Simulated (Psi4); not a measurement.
# ClF (chlorine monofluoride): PBE0/cc-pVTZ

Aim: the energy change on altering one bond length of ClF (chlorine monofluoride) at PBE0/cc-pVTZ, from 2 runs. The job is set up through a Python script.

Program for the calculation: Psi4 1.11.

1 further run of the same task is left out (it didn't finish).

**What was measured.**

From NIST CCCBDB, for the gas: dipole moment 0.88 D.

The results are compared with them further down.

**1. Starting point**

ClF: 2 atoms, total charge 0, spin state singlet. SMILES: `FCl`. The shape is that of a PBE0-D4/def2-TZVP optimisation.

Bond lengths: F1–Cl2 1.620 Å.

**2. Energy and gradient at PBE0/cc-pVTZ**

The input, clf.xyz:

```xyz
2
ClF
F      0.000000     0.000000     0.031290
Cl     0.000000     0.000000     1.650960
```

The input, clf.py:

```python
import psi4

psi4.set_memory(2200000000)
psi4.set_num_threads(1)
psi4.set_output_file('run.log', False)

with open('clf.xyz') as f:
    atoms = ''.join(f.readlines()[2:])
mol = psi4.geometry('0 1\n' + atoms + 'symmetry c1\nno_reorient\nno_com')

psi4.set_options({
    'puream': True,
    'e_convergence': 1e-09,
    'd_convergence': 1e-08,
    'scf_type': 'pk',
    'dft_radial_points': 99,
    'dft_spherical_points': 590,
})

e_tot, wfn = psi4.gradient("pbe0/cc-pVTZ", return_wfn=True)
psi4.oeprop(wfn, "QUADRUPOLE", "LOWDIN_CHARGES", "MULLIKEN_CHARGES")
print('gradient / Eh bohr^-1')
print(e_tot.np.round(6))
print(f'energy = {wfn.energy():.10f} Eh')
for k, v in sorted(psi4.core.scalar_variables().items()):
    print(f'{k:45s} {v:18.10f}')
```

The run is started by

```
$ python clf.py
```

run.log (excerpt; [...] marks lines left out):

```text
[...]
  Running in c1 symmetry.
[...]
  Nuclear repulsion =   49.988030421326570
[...]
  Multiplicity = 1
[...]
  Nalpha       = 13
  Nbeta        = 13
[...]
    Number of basis functions: 64
[...]
   @RKS iter   1:  -559.75087100129088   -1.30808e-01   4.01950e-03 DIIS/ADIIS
[...]
   @RKS iter   9:  -559.76853071054325   -3.29692e-12   2.27456e-09 DIIS
[...]
    Orbital Energies [Eh]
    ---------------------
    Doubly Occupied:
       1A   -101.817249     2A    -24.826587     3A     -9.614679
       4A     -7.356068     5A     -7.338487     6A     -7.338487
       7A     -1.279628     8A     -0.857148     9A     -0.555251
      10A     -0.508888    11A     -0.508888    12A     -0.343674
      13A     -0.343674
[...]
  @RKS Final Energy:  -559.76853071054325
   => Energetics <=
    Nuclear Repulsion Energy =             49.9880304213265703
    One-Electron Energy =                -873.5828698367768084
    Two-Electron Energy =                 292.8486392709050961
    DFT Exchange-Correlation Energy =     -29.0223305659981001
    Empirical Dispersion Energy =           0.0000000000000000
    VV10 Nonlocal Energy =                  0.0000000000000000
    Total Energy =                       -559.7685307105432457
[...]
  -Total Gradient:
     Atom            X                  Y                   Z
    ------   -----------------  -----------------  -----------------
       1        0.000000000000    -0.000000000000     0.003897903827
       2       -0.000000000000    -0.000000000000    -0.003893894025
[...]
 Multipole Moments:
 ------------------------------------------------------------------------------------
     Multipole            Electronic (a.u.)      Nuclear  (a.u.)        Total (a.u.)
 ------------------------------------------------------------------------------------
 L = 1.  Multiply by 2.5417464519 to convert [e a0] to [Debye]
 Dipole X            :         -0.0000000            0.0000000           -0.0000000
 Dipole Y            :          0.0000000            0.0000000            0.0000000
 Dipole Z            :        -53.2246525           53.5698239            0.3451715
 Magnitude           :                                                    0.3451715
 L = 2.  Multiply by 1.3450342976 to convert [e a0^2] to [Debye ang]
 Quadrupole XX       :        -12.8538708            0.0000000          -12.8538708
 Quadrupole XY       :         -0.0000000            0.0000000           -0.0000000
[...]
  Mulliken Charges: (a.u.)
   Center  Symbol    Alpha    Beta     Spin     Total
       1     F     4.59744  4.59744  0.00000 -0.19488
       2    CL     8.40256  8.40256  0.00000  0.19488
   Total alpha = 13.00000, Total beta = 13.00000, Total charge =  0.00000
  Lowdin Charges: (a.u.)
   Center  Symbol    Alpha    Beta     Spin     Total
       1     F     4.56322  4.56322  0.00000 -0.12645
       2    CL     8.43678  8.43678  0.00000  0.12645
  Total alpha = 13.00000, Total beta = 13.00000, Total charge = -0.00000
```

The script printed:

```text
gradient / Eh bohr^-1
[[ 0.       -0.        0.003898]
 [-0.       -0.       -0.003894]]
energy = -559.7685307105 Eh
CURRENT ENERGY                                   -559.7685307105
CURRENT REFERENCE ENERGY                         -559.7685307105
DD SOLVATION ENERGY                                 0.0000000000
DFT FUNCTIONAL TOTAL ENERGY                      -559.7685307105
DFT TOTAL ENERGY                                 -559.7685307105
DFT VV10 ENERGY                                     0.0000000000
DFT XC ENERGY                                     -29.0223305660
GRID ELECTRONS ALPHA                               13.0000001229
GRID ELECTRONS BETA                                13.0000001229
GRID ELECTRONS TOTAL                               26.0000002457
NUCLEAR REPULSION ENERGY                           49.9880304213
ONE-ELECTRON ENERGY                              -873.5828698368
PCM POLARIZATION ENERGY                             0.0000000000
PE ENERGY                                           0.0000000000
SCF ITERATION ENERGY                             -559.7685307105
SCF ITERATIONS                                      9.0000000000
SCF TOTAL ENERGY                                 -559.7685307105
TWO-ELECTRON ENERGY                               292.8486392709
XC GRID RADIAL POINTS                              99.0000000000
XC GRID SPHERICAL POINTS                          590.0000000000
XC GRID TOTAL POINTS                           109293.0000000000
```

It took 24 s on 1 thread of Intel Xeon at 2.50GHz (Skylake/Cascade Lake), shared host; peak memory 0.63 GiB.

**3. The distorted shape, same level**

The input, clf.xyz:

```xyz
2
ClF
F      0.000000     0.000000    -0.454640
Cl     0.000000     0.000000     1.650960
```

The input, calc.py:

```python
import psi4

psi4.set_memory('2200 MB')
psi4.set_num_threads(1)
psi4.set_output_file('run.log', False)

with open('clf.xyz') as f:
    atoms = ''.join(f.readlines()[2:])
geom = psi4.geometry('0 1\n' + atoms + 'symmetry c1')

options = {'basis': 'cc-pVTZ', 'reference': 'rks', 'puream': True, 'e_convergence': 1e-09, 'd_convergence': 1e-08, 'scf_type': 'pk', 'dft_radial_points': 99, 'dft_spherical_points': 590}
psi4.set_options(options)

e, wfn = psi4.gradient("pbe0", molecule=geom, return_wfn=True)
psi4.oeprop(wfn, "WIBERG_LOWDIN_INDICES", "QUADRUPOLE", "MAYER_INDICES", title="PBE0")
print('gradient / Eh bohr^-1')
print(e.np.round(6))
print(f'energy = {wfn.energy():.10f} Eh')
```

The run is started by

```
$ python calc.py
```

run.log (excerpt; [...] marks lines left out):

```text
[...]
  Running in c1 symmetry.
[...]
  Nuclear repulsion =   38.451801497202702
[...]
  Multiplicity = 1
[...]
  Nalpha       = 13
  Nbeta        = 13
[...]
    Number of basis functions: 64
[...]
   @RKS iter   1:  -559.65345141608339   -3.73484e-01   5.73103e-03 ADIIS/DIIS
[...]
   @RKS iter  10:  -559.70790835560103   -2.35332e-11   4.03149e-09 DIIS
[...]
    Orbital Energies [Eh]
    ---------------------
    Doubly Occupied:
       1A   -101.843438     2A    -24.817034     3A     -9.638044
       4A     -7.380021     5A     -7.361941     6A     -7.361941
       7A     -1.189585     8A     -0.879223     9A     -0.483011
      10A     -0.447579    11A     -0.447579    12A     -0.383481
      13A     -0.383481
[...]
  @RKS Final Energy:  -559.70790835560103
   => Energetics <=
    Nuclear Repulsion Energy =             38.4518014972027018
    One-Electron Energy =                -850.6066439130527215
    Two-Electron Energy =                 281.3584203707589495
    DFT Exchange-Correlation Energy =     -28.9114863105099147
    Empirical Dispersion Energy =           0.0000000000000000
    VV10 Nonlocal Energy =                  0.0000000000000000
    Total Energy =                       -559.7079083556009209
[...]
  -Total Gradient:
     Atom            X                  Y                   Z
    ------   -----------------  -----------------  -----------------
       1       -0.000000000000    -0.000000000000    -0.087348353836
       2       -0.000000000000    -0.000000000000     0.087351565571
[...]
 Multipole Moments:
 ------------------------------------------------------------------------------------
     Multipole            Electronic (a.u.)      Nuclear  (a.u.)        Total (a.u.)
 ------------------------------------------------------------------------------------
 L = 1.  Multiply by 2.5417464519 to convert [e a0] to [Debye]
 Dipole X            :          0.0000000            0.0000000            0.0000000
 Dipole Y            :          0.0000000            0.0000000            0.0000000
 Dipole Z            :          0.0824419            0.6085072            0.6909491
 Magnitude           :                                                    0.6909491
 L = 2.  Multiply by 1.3450342976 to convert [e a0^2] to [Debye ang]
 Quadrupole XX       :        -13.0330288            0.0000000          -13.0330288
 Quadrupole XY       :          0.0000000            0.0000000            0.0000000
[...]
```

On the terminal:

```text
gradient / Eh bohr^-1
[[-0.       -0.       -0.087348]
 [-0.       -0.        0.087352]]
energy = -559.7079083556 Eh
```

Run time: 24 s. Hardware: 1 thread of Intel Xeon at 2.50GHz (Skylake/Cascade Lake), shared host; peak memory 0.62 GiB.

**4. Results**

Level: PBE0/cc-pVTZ.

| quantity | value |
| --- | --- |
| first shape: total energy | -559.76853 Eh |
| first shape: dipole moment | 0.88 D |
| first shape: HOMO energy | -9.35 eV |
| first shape: LUMO energy | -2.83 eV |
| first shape: HOMO–LUMO gap | 6.52 eV |
| first shape: largest force on an atom | 0.200 eV/Å |
| distorted shape: total energy | -559.70791 Eh |
| distorted shape: dipole moment | 1.76 D |
| distorted shape: HOMO energy | -10.44 eV |
| distorted shape: LUMO energy | -6.74 eV |
| distorted shape: HOMO–LUMO gap | 3.70 eV |
| distorted shape: largest force on an atom | 4.492 eV/Å |
| energy change with the F1–Cl2 bond stretched from 1.620 to 2.106 Å | 1.650 eV |

What this shows: With the F1–Cl2 bond stretched from 1.620 to 2.106 Å the energy rises by 1.65 eV (159 kJ/mol). Experiment gives 0.88 D for the dipole moment (NIST CCCBDB), so the computed value is within 0.01 D.
